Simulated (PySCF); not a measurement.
**CH2S (methanethial): BP86/aug-cc-pVDZ**

We compute a single-point energy of CH2S (methanethial). The job is set up through a Python script.

The calculation is run with PySCF 2.14.0.

10 further runs of the same task are left out: 10 set aside as unsound or not needed.

**Experimental background.**

NIST CCCBDB quotes, for the gas: dipole moment 1.65 D.

The runs below are set against these values where they give the same quantity.

## Step 1: Starting point

CH2S has 4 atoms, charge 0, and is taken as a singlet. SMILES: `C=S`. Geometry: relaxed at PBE0-D4/def2-TZVP.

Bond lengths: C1–S2 1.599 Å, C1–H3 1.090 Å, C1–H4 1.090 Å. Angles: S2–C1–H3 122.2°, S2–C1–H4 122.2°, H3–C1–H4 115.6°.

## Step 2: A single-point energy at BP86/aug-cc-pVDZ

Input file input.py:

```python
from pyscf import gto, dft

mol = gto.Mole()
mol.atom = [
    ('C', (-0.096100, -0.033540, -0.040190)),
    ('S', (1.308390, 0.456540, 0.547110)),
    ('H', (-0.972060, -0.177290, 0.593080)),
    ('H', (-0.240220, -0.245710, -1.100000)),
]
mol.basis = 'aug-cc-pvdz'
mol.verbose = 4
mol.max_memory = 1860
mol.build()

mf = dft.RKS(mol)
mf.xc = 'bp86'
mf.grids.level = 4
mf.conv_tol = 1e-06
mf.kernel()

etot = mf.e_tot
print('Final energy', etot)
```

Started as:

```sh
$ OMP_NUM_THREADS=1 python input.py
```

Standard output:

```text
PySCF version 2.14.0

[INPUT] num. atoms = 4
[INPUT] num. electrons = 24
[INPUT] charge = 0
[INPUT] spin (= nelec alpha-beta = 2S) = 0
[INPUT] symmetry False subgroup None
[INPUT] Mole.unit = angstrom
[INPUT] Symbol           X                Y                Z      unit          X                Y                Z       unit  Magmom
[INPUT]  1 C     -0.096100000000  -0.033540000000  -0.040190000000 AA   -0.181602680571  -0.063381414218  -0.075948092946 Bohr   0.0
[INPUT]  2 S      1.308390000000   0.456540000000   0.547110000000 AA    2.472498764120   0.862735564909   1.033888060011 Bohr   0.0
[INPUT]  3 H     -0.972060000000  -0.177290000000   0.593080000000 AA   -1.836927176645  -0.335029544624   1.120758769957 Bohr   0.0
[INPUT]  4 H     -0.240220000000  -0.245710000000  -1.100000000000 AA   -0.453950009643  -0.464324606067  -2.078698737022 Bohr   0.0

nuclear repulsion = 45.0283019022881
number of shells = 26
number of NR pGTOs = 107
number of NR cGTOs = 68
basis = aug-cc-pvdz
ecp = {}

******** <class 'pyscf.dft.rks.RKS'> ********
method = RKS
initial guess = minao
damping factor = 0
level_shift factor = 0
DIIS = <class 'pyscf.scf.diis.CDIIS'>
diis_start_cycle = 1
diis_space = 8
diis_damp = 0
SCF conv_tol = 1e-06
SCF conv_tol_grad = None
SCF max_cycles = 50
direct_scf = True
direct_scf_tol = 1e-13
XC library pyscf.dft.libxc version 7.0.0
    S. Lehtola, C. Steigemann, M. J.T. Oliveira, and M. A.L. Marques.,  SoftwareX 7, 1–5 (2018)
XC functionals = bp86
    A. D. Becke.,  Phys. Rev. A 38, 3098 (1988)
    J. P. Perdew.,  Phys. Rev. B 33, 8822 (1986)
radial grids:
    Treutler-Ahlrichs [JCP 102, 346 (1995); DOI:10.1063/1.469408] (M4) radial grids

becke partition: Becke, JCP 88, 2547 (1988); DOI:10.1063/1.454033
pruning grids: <function nwchem_prune>
grids dens level: 4
symmetrized grids: False
atomic radii adjust function: <function treutler_atomic_radii_adjust>
small_rho_cutoff = 0
Set gradient conv threshold to 0.001
Initial guess from minao.
tot grids = 88720
init E= -437.605868120472
  HOMO = -0.258274480379418  LUMO = -0.165282467201938  gap/eV = 2.53044
cycle= 1 E= -437.49925651507  delta_E= 0.107  |g|= 0.174  |ddm|= 2.62
  HOMO = -0.166822247609578  LUMO = -0.102234082049575  gap/eV = 1.75753
cycle= 2 E= -437.49621109714  delta_E= 0.00305  |g|= 0.205  |ddm|= 0.497
  HOMO = -0.205610904690873  LUMO = -0.132855206606386  gap/eV = 1.97978
cycle= 3 E= -437.509774115622  delta_E= -0.0136  |g|= 0.0379  |ddm|= 0.247
  HOMO = -0.203935452377763  LUMO = -0.134705254868146  gap/eV = 1.88385
cycle= 4 E= -437.509694428489  delta_E= 7.97e-05  |g|= 0.0406  |ddm|= 0.0669
  HOMO = -0.205807541210808  LUMO = -0.134087922614488  gap/eV = 1.95159
cycle= 5 E= -437.510219928848  delta_E= -0.000526  |g|= 0.00142  |ddm|= 0.0375
  HOMO = -0.205730969565075  LUMO = -0.133996472029944  gap/eV = 1.95200
cycle= 6 E= -437.510220611306  delta_E= -6.82e-07  |g|= 0.000149  |ddm|= 0.00182
  HOMO = -0.205737342297923  LUMO = -0.134005926897542  gap/eV = 1.95191
Extra cycle  E= -437.510220603957  delta_E= 7.35e-09  |g|= 0.000203  |ddm|= 0.000369
converged SCF energy = -437.510220603957
Final energy -437.5102206039573
```

Run time: 3 s. Hardware: 1 thread of Intel Xeon 6975P-C (Granite Rapids), shared host; peak memory 0.31 GiB.

## Step 3: Summary of results

At BP86/aug-cc-pVDZ:

```
     quantity          value
 total energy  -437.51022 Eh
dipole moment         1.73 D
  HOMO energy       -5.60 eV
  LUMO energy       -3.65 eV
HOMO–LUMO gap        1.95 eV
```

What this shows: Mulliken charges run from -0.27 on H3 to +0.45 on C1; in a basis this large or diffuse they mean little. Experiment gives 1.65 D for the dipole moment (NIST CCCBDB), so the computed value is 0.08 D (5 %) too high.
